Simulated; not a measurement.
Question: Nb (bcc (W type), space group No. 229) is relaxed with the unnamed program at the r²SCAN level (PAW). What lattice parameters of the conventional cell result?

Answer: a = 3.302 Å.

Measured, for comparison: a (Å) 3.294 [static lattice; 0 K; as given in Daniel Mejia-Rodriguez, S. B. Trickey, Physical review. B. (2018), arXiv:1807.09216] against 3.302. The calculation is for a static lattice.

Space group Im-3m (bcc (W type)). Symmetry was held in the r²SCAN relaxation. The run is not spin-polarised.

Potentials: the earlier of the program's two PAW sets. The files were generated under PBE; for other functionals the program regenerates the frozen cores, and for LDA and PBEsol the local potential too.
